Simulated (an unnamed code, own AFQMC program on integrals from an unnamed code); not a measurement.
# SiC (singlet): quantum Monte Carlo beside coupled cluster, 6-31G

Aim: compute SiC (singlet) with auxiliary-field quantum Monte Carlo on the same integrals as coupled cluster, and set the energies side by side.

Method: 6-31G, frozen cores; program: unnamed code, Gaussian basis, and an in-house AFQMC program on its integrals; all values are calculated.

Plan: Full CI; PBE (unrestricted); r2SCAN (unrestricted); PBE0 (unrestricted); B3LYP (unrestricted); wB97M-V (unrestricted); B2PLYP (unrestricted); CCSD(T) on RHF; Full CI; CCSDT(Q) on RHF; CCSDTQ on RHF; Phaseless AFQMC, CISD trial on RHF; Phaseless AFQMC, single-determinant trial on RHF; Free-projection AFQMC, CISD trial on RHF; UHF; Full CI; Full CI (triplet); CCSDT(Q) on UHF; CCSDTQ on UHF; Phaseless AFQMC, CISD trial on UHF; Phaseless AFQMC, single-determinant trial on UHF; Free-projection AFQMC, CISD trial on UHF.

1 further run of the same task is left out (for a known fault of the program).

## (1) What is computed

The geometry is a PBE0/def2-TZVP stationary point (not a proven minimum).

2 atoms, charge 0, spin multiplicity 1.

Atoms are counted from 1 here; the program's logs count them from 0.

Bond lengths: Si1–C2 1.636 Å.

## (2) Full CI

Contents of in.yaml:

```yaml
crystal:
  periodic: [false, false, false]
  atoms:
    - {symbol: Si, position_ang: [0.000000, 0.000000, 0.000000]}
    - {symbol: C, position_ang: [0.000000, 0.000000, 1.635786]}
basis:
  gaussian: {orbitals: 6-31G}
correlation: {method: fci, electrons: outside_noble_gas}
```

Run with:

```console
> dft run in.yaml --threads 1 --pin off --events-out ev --progress --plain --max-ram 1843MiB
```

The program printed (excerpt; [...] marks lines left out):

```text
Functional definition: HF
  name "HF"
  cite "Fock, Z. Phys. 61, 126 (1930) doi:10.1007/BF01340294"
  parent pbe
[...]
454 factors; integrals over basis functions are off by at most 6.6e-8 eV
[...]
mean field -8883.51737139 eV, -326.4632419342 hartree, gradient 2.3e-6 eV, S^2 0.000000; 11 other end points of the search recorded, 0 dependent functions left out; unrestricted orbitals would lower it
determinant -8883.50456898 eV, -326.4627714544 hartree, with singles and doubles -8887.02116834 eV, -326.5920040972 hartree
determinant -8883.35917117 eV, -326.4574281835 hartree, with singles and doubles -8888.67553499 eV, -326.6528009502 hartree
unrestricted determinant -8885.20245343 eV, -326.5251675572 hartree, S^2 1.3926
6 core orbitals not correlated: weight in the atoms' cores, before any rotation towards them, 1.000 or more for the frozen orbitals, at most 0.000 for the correlated occupied ones
reference -8883.50456898 eV, -326.4627714544 hartree; 4, 4 occupied and 12, 12 virtual orbitals, 454 factors
state -8889.18709022 eV, -326.6716002583 hartree
6 core orbitals not correlated: weight in the atoms' cores, before any rotation towards them, 1.000 or more for the frozen orbitals, at most 0.000 for the correlated occupied ones
state -8889.19029472 eV, -326.6717180215 hartree
Total energy: -8889.19029472 eV, -326.6717180215 hartree
```

Run time: 10 s. Hardware: 1 thread of Arm Neoverse V2, shared host.

From the report: 828,944 determinants, symmetry A1.

## (3) PBE (unrestricted)

in.yaml, as its differences from that of step 2:

```diff
@@ -7,2 +7,4 @@
   gaussian: {orbitals: 6-31G}
-correlation: {method: fci, electrons: outside_noble_gas}
+magnetization: {spin_polarized: true, initial_magnetization: 0}
+hamiltonian: {xc: {name: PBE}}
+output: {orbitals: {seedname: orbitals}}
```

The command is unchanged.

The program printed (excerpt; [...] marks lines left out):

```text
Functional definition: PBE
  name "PBE"
  cite "Perdew, Burke & Ernzerhof, Phys. Rev. Lett. 77, 3865 (1996) doi:10.1103/PhysRevLett.77.3865"
  parent pbe
[...]
267 factors; integrals over basis functions are off by at most 8.5e-5 eV
[...]
mean field -8901.24079808 eV, -327.1145658517 hartree, gradient 9.4e-6 eV, S^2 0.895048; 15 other end points of the search recorded, 0 dependent functions left out
reference -8901.24082156 eV, -327.1145667144 hartree; 10, 10 occupied and 12, 12 virtual orbitals, 267 factors
Total energy: -8901.24082156 eV, -327.1145667144 hartree
```

Run time: 2.5 s. Hardware: 1 thread of Arm Neoverse V2, shared host.

From the report: ⟨S²⟩ of the determinant 0.895 (pure singlet: 0.00). The determinant is far from a pure spin state, so its energy mixes those of several spin states (harmless only where they are near-degenerate, as at dissociation).

## (4) r2SCAN (unrestricted)

in.yaml, as its differences from that of step 3:

```diff
@@ -8,3 +8,2 @@
 magnetization: {spin_polarized: true, initial_magnetization: 0}
-hamiltonian: {xc: {name: PBE}}
-output: {orbitals: {seedname: orbitals}}
+hamiltonian: {xc: {name: r2SCAN}}
```

The command is unchanged.

The program printed (excerpt; [...] marks lines left out):

```text
Functional definition: r2SCAN
  name "r2SCAN"
  cite "Furness, Kaplan, Ning, Perdew & Sun, J. Phys. Chem. Lett. 11, 8208 (2020) doi:10.1021/acs.jpclett.0c02405"
  cite "Furness, Kaplan, Ning, Perdew & Sun, J. Phys. Chem. Lett. 11, 9248 (2020) doi:10.1021/acs.jpclett.0c03077"
  parent r2scan
[...]
267 factors; integrals over basis functions are off by at most 8.5e-5 eV
[...]
mean field -8905.13806603 eV, -327.2577878071 hartree, gradient 2.2e-6 eV, S^2 0.984706; 19 other end points of the search recorded, 0 dependent functions left out
reference -8905.13807424 eV, -327.2577881088 hartree; 10, 10 occupied and 12, 12 virtual orbitals, 267 factors
Total energy: -8905.13807424 eV, -327.2577881088 hartree
```

Run time: 6.5 s. Hardware: 1 thread of Arm Neoverse V2, shared host.

From the report: ⟨S²⟩ of the determinant 0.985 (pure singlet: 0.00). The determinant is far from a pure spin state, so its energy mixes those of several spin states (harmless only where they are near-degenerate, as at dissociation).

## (5) PBE0 (unrestricted)

in.yaml, as its differences from that of step 4:

```diff
@@ -8,2 +8,3 @@
 magnetization: {spin_polarized: true, initial_magnetization: 0}
-hamiltonian: {xc: {name: r2SCAN}}
+hamiltonian: {xc: {name: PBE0}}
+output: {orbitals: {seedname: orbitals}}
```

Same command.

The program printed (excerpt; [...] marks lines left out):

```text
Functional definition: PBE0
  name "PBE0"
  cite "Adamo & Barone, J. Chem. Phys. 110, 6158 (1999) doi:10.1063/1.478522"
  cite "Perdew, Burke & Ernzerhof, Phys. Rev. Lett. 77, 3865 (1996) doi:10.1103/PhysRevLett.77.3865"
  parent pbe
[...]
267 factors; integrals over basis functions are off by at most 8.5e-5 eV
[...]
mean field -8901.71643618 eV, -327.1320452296 hartree, gradient 9.8e-6 eV, S^2 1.001376; 12 other end points of the search recorded, 0 dependent functions left out
reference -8901.71645420 eV, -327.1320458917 hartree; 10, 10 occupied and 12, 12 virtual orbitals, 267 factors
Total energy: -8901.71645420 eV, -327.1320458917 hartree
```

It took 1.5 s on 1 thread of Arm Neoverse V2, shared host.

From the report: ⟨S²⟩ of the determinant 1.001 (pure singlet: 0.00). The determinant is far from a pure spin state, so its energy mixes those of several spin states (harmless only where they are near-degenerate, as at dissociation).

## (6) B3LYP (unrestricted)

in.yaml, as its differences from that of step 5:

```diff
@@ -8,3 +8,2 @@
 magnetization: {spin_polarized: true, initial_magnetization: 0}
-hamiltonian: {xc: {name: PBE0}}
-output: {orbitals: {seedname: orbitals}}
+hamiltonian: {xc: {name: B3LYP}}
```

Launched as before.

The program printed (excerpt; [...] marks lines left out):

```text
Functional definition: B3LYP
  name "B3LYP"
  cite "Stephens, Devlin, Chabalowski & Frisch, J. Phys. Chem. 98, 11623 (1994) doi:10.1021/j100096a001"
  cite "Becke, Phys. Rev. A 38, 3098 (1988) doi:10.1103/PhysRevA.38.3098"
  cite "Lee, Yang & Parr, Phys. Rev. B 37, 785 (1988) doi:10.1103/PhysRevB.37.785"
  cite "Vosko, Wilk & Nusair, Can. J. Phys. 58, 1200 (1980) doi:10.1139/p80-159"
[...]
267 factors; integrals over basis functions are off by at most 8.5e-5 eV
[...]
mean field -8906.98928652 eV, -327.3258189055 hartree, gradient 4.4e-6 eV, S^2 0.980262; 12 other end points of the search recorded, 0 dependent functions left out
reference -8906.98944773 eV, -327.3258248298 hartree; 10, 10 occupied and 12, 12 virtual orbitals, 267 factors
Total energy: -8906.98944773 eV, -327.3258248298 hartree
```

Wall time 2.2 s (1 thread of Arm Neoverse V2, shared host).

From the report: ⟨S²⟩ of the determinant 0.980 (pure singlet: 0.00). The determinant is far from a pure spin state, so its energy mixes those of several spin states (harmless only where they are near-degenerate, as at dissociation).

## (7) wB97M-V (unrestricted)

in.yaml, as its differences from that of step 6:

```diff
@@ -8,2 +8,3 @@
 magnetization: {spin_polarized: true, initial_magnetization: 0}
-hamiltonian: {xc: {name: B3LYP}}
+hamiltonian: {xc: {name: wB97M-V}}
+output: {orbitals: {seedname: orbitals}}
```

Launched as before.

The program printed (excerpt; [...] marks lines left out):

```text
Functional definition: wB97M-V
  name "wB97M-V"
  cite "Mardirossian & Head-Gordon, J. Chem. Phys. 144, 214110 (2016) doi:10.1063/1.4952647"
  cite "Becke, J. Chem. Phys. 107, 8554 (1997) doi:10.1063/1.475007"
  cite "Vydrov & Van Voorhis, J. Chem. Phys. 133, 244103 (2010) doi:10.1063/1.3521275"
  # Of w^i u^j: cxij and so on, Table III.
[...]
  gx(w, u) = 1 - cx + cx01*u + cx10*w
[...]
267 factors; integrals over basis functions are off by at most 8.5e-5 eV
103 factors; integrals over basis functions are off by at most 4.2e-6 eV
[...]
mean field -8905.36334223 eV, -327.2660665549 hartree, gradient 6.6e-6 eV, S^2 0.992616; 9 other end points of the search recorded, 0 dependent functions left out
reference -8905.36336975 eV, -327.2660675663 hartree; 10, 10 occupied and 12, 12 virtual orbitals, 267 factors
Total energy: -8905.36336975 eV, -327.2660675663 hartree
```

Run time: 6 s. Hardware: 1 thread of Arm Neoverse V2, shared host.

From the report: ⟨S²⟩ of the determinant 0.993 (pure singlet: 0.00). The determinant is far from a pure spin state, so its energy mixes those of several spin states (harmless only where they are near-degenerate, as at dissociation).

## (8) B2PLYP (unrestricted)

in.yaml, as its differences from that of step 7:

```diff
@@ -8,3 +8,3 @@
 magnetization: {spin_polarized: true, initial_magnetization: 0}
-hamiltonian: {xc: {name: wB97M-V}}
-output: {orbitals: {seedname: orbitals}}
+hamiltonian: {xc: {name: B2PLYP}}
+correlation: {electrons: outside_noble_gas}
```

The command is unchanged.

The program printed (excerpt; [...] marks lines left out):

```text
Functional definition: B2PLYP
  name "B2PLYP"
  cite "Grimme, J. Chem. Phys. 124, 034108 (2006) doi:10.1063/1.2148954"
  cite "Becke, Phys. Rev. A 38, 3098 (1988) doi:10.1103/PhysRevA.38.3098"
  cite "Lee, Yang & Parr, Phys. Rev. B 37, 785 (1988) doi:10.1103/PhysRevB.37.785"
[...]
267 factors; integrals over basis functions are off by at most 8.5e-5 eV
[...]
mean field -8900.23483215 eV, -327.0775972857 hartree, gradient 1.7e-6 eV, S^2 1.071612; 12 other end points of the search recorded, 0 dependent functions left out
6 core orbitals not correlated: weight in the atoms' cores, before any rotation towards them, 1.000 or more for the frozen orbitals, at most 0.000 for the correlated occupied ones
reference -8900.23493496 eV, -327.0776010640 hartree; 4, 4 occupied and 12, 12 virtual orbitals, 267 factors
second order -4.18516183 eV of doubles, -0.00000000 eV of singles
Total energy: -8901.36492866 eV, -327.1191275663 hartree
```

It took 2 s on 1 thread of Arm Neoverse V2, shared host.

From the report: ⟨S²⟩ of the determinant 1.072 (pure singlet: 0.00). The determinant is far from a pure spin state, so its energy mixes those of several spin states (harmless only where they are near-degenerate, as at dissociation).

## (9) CCSD(T) on RHF

Contents of in.yaml:

```yaml
crystal:
  periodic: [false, false, false]
  atoms:
    - {symbol: Si, position_ang: [0.000000, 0.000000, 0.000000]}
    - {symbol: C, position_ang: [0.000000, 0.000000, 1.635786]}
basis:
  gaussian: {orbitals: 6-31G}
magnetization: {spin_polarized: false}
correlation: {method: ccsd_t, electrons: outside_noble_gas, hamiltonian_folder: ham}
```

Same command.

The program printed (excerpt; [...] marks lines left out):

```text
Functional definition: HF
  name "HF"
  cite "Fock, Z. Phys. 61, 126 (1930) doi:10.1007/BF01340294"
  parent pbe
[...]
267 factors; integrals over basis functions are off by at most 8.5e-5 eV
[...]
mean field -8883.51728966 eV, -326.4632389309 hartree, gradient 2.3e-6 eV, S^2 0.000000; 11 other end points of the search recorded, 0 dependent functions left out; unrestricted orbitals would lower it
[...]
reference -8883.35907572 eV, -326.4574246757 hartree; 4, 4 occupied and 12, 12 virtual orbitals, 267 factors
second order -4.69021129 eV of doubles, -0.00000000 eV of singles
cycle   1  -5.31832912 eV  change   -2.0e-3 eV  update   2.8e-3
[...]
cycle  11  -5.32033524 eV  change    2.1e-6 eV  update   1.1e-6
perturbative correction -0.45689398 eV, -0.0167905439 hartree
Total energy: -8889.13630494 eV, -326.6697339334 hartree
```

Run time: 0.63 s. Hardware: 1 thread of Arm Neoverse V2, shared host.

From the report: correlation -5.7772 eV; T1 0.091; largest double amplitude 0.21.

This run also writes the integrals to the folder ham.

## (10) Full CI

Contents of in.yaml:

```yaml
hamiltonian:
  integrals:
    folder: ../ham
correlation: {method: fci}
```

The command is unchanged.

The program printed:

```text
Functional definition: HF
  name "HF"
  cite "Fock, Z. Phys. 61, 126 (1930) doi:10.1007/BF01340294"
  parent pbe
  exchange = exact_x
  correlation = 0
reference -8883.35907572 eV, -326.4574246757 hartree; 4, 4 occupied and 12, 12 virtual orbitals, 267 factors
state -8889.19020876 eV, -326.6717148624 hartree
Total energy: -8889.19020876 eV, -326.6717148624 hartree
```

It took 4.7 s on 1 thread of Arm Neoverse V2, shared host.

From the report: 828,944 determinants.

## (11) CCSDT(Q) on RHF

Contents of in.yaml:

```yaml
crystal:
  periodic: [false, false, false]
  atoms:
    - {symbol: Si, position_ang: [0.000000, 0.000000, 0.000000]}
    - {symbol: C, position_ang: [0.000000, 0.000000, 1.635786]}
basis:
  gaussian: {orbitals: 6-31G}
magnetization: {spin_polarized: false}
correlation: {method: ccsdt_q, electrons: outside_noble_gas}
```

The command is unchanged.

The program printed (excerpt; [...] marks lines left out):

```text
Functional definition: HF
  name "HF"
  cite "Fock, Z. Phys. 61, 126 (1930) doi:10.1007/BF01340294"
  parent pbe
[...]
454 factors; integrals over basis functions are off by at most 6.6e-8 eV
[...]
mean field -8883.51737139 eV, -326.4632419342 hartree, gradient 2.3e-6 eV, S^2 0.000000; 11 other end points of the search recorded, 0 dependent functions left out; unrestricted orbitals would lower it
[...]
reference -8883.35917117 eV, -326.4574281835 hartree; 4, 4 occupied and 12, 12 virtual orbitals, 454 factors
second order -4.69022761 eV of doubles, -0.00000000 eV of singles
cycle   1  -4.32292844 eV  change    3.7e-1 eV  update   2.0e-1
[...]
cycle  19  -5.75511507 eV  change   -4.0e-7 eV  update   5.1e-7
perturbative correction -0.10108353 eV, -0.0037147511 hartree
Total energy: -8889.21536978 eV, -326.6726395126 hartree
```

It took 1 s on 1 thread of Arm Neoverse V2, shared host.

From the report: correlation -5.8562 eV; T1 0.094; largest double amplitude 0.28.

## (12) CCSDTQ on RHF

in.yaml, as its differences from that of step 11:

```diff
@@ -8,2 +8,2 @@
 magnetization: {spin_polarized: false}
-correlation: {method: ccsdt_q, electrons: outside_noble_gas}
+correlation: {method: ccsdtq, electrons: outside_noble_gas}
```

Same command.

The program printed (excerpt; [...] marks lines left out):

```text
Functional definition: HF
  name "HF"
  cite "Fock, Z. Phys. 61, 126 (1930) doi:10.1007/BF01340294"
  parent pbe
[...]
454 factors; integrals over basis functions are off by at most 6.6e-8 eV
[...]
mean field -8883.51737139 eV, -326.4632419342 hartree, gradient 2.3e-6 eV, S^2 0.000000; 11 other end points of the search recorded, 0 dependent functions left out; unrestricted orbitals would lower it
[...]
6 core orbitals not correlated: weight in the atoms' cores, before any rotation towards them, 1.000 or more for the frozen orbitals, at most 0.000 for the correlated occupied ones
reference -8883.35917117 eV, -326.4574281835 hartree; 4, 4 occupied and 12, 12 virtual orbitals, 454 factors
second order -4.69022761 eV of doubles, -0.00000000 eV of singles
cycle   1  -4.32292819 eV  change    3.7e-1 eV  update   2.0e-1
[...]
cycle  22  -5.81767147 eV  change    2.8e-7 eV  update   2.6e-7
Total energy: -8889.17684265 eV, -326.6712236668 hartree
```

Run time: 3.4 s. Hardware: 1 thread of Arm Neoverse V2, shared host.

From the report: correlation -5.8177 eV; T1 0.094; largest double amplitude 0.29.

(Part 1 of 3 ends here.)
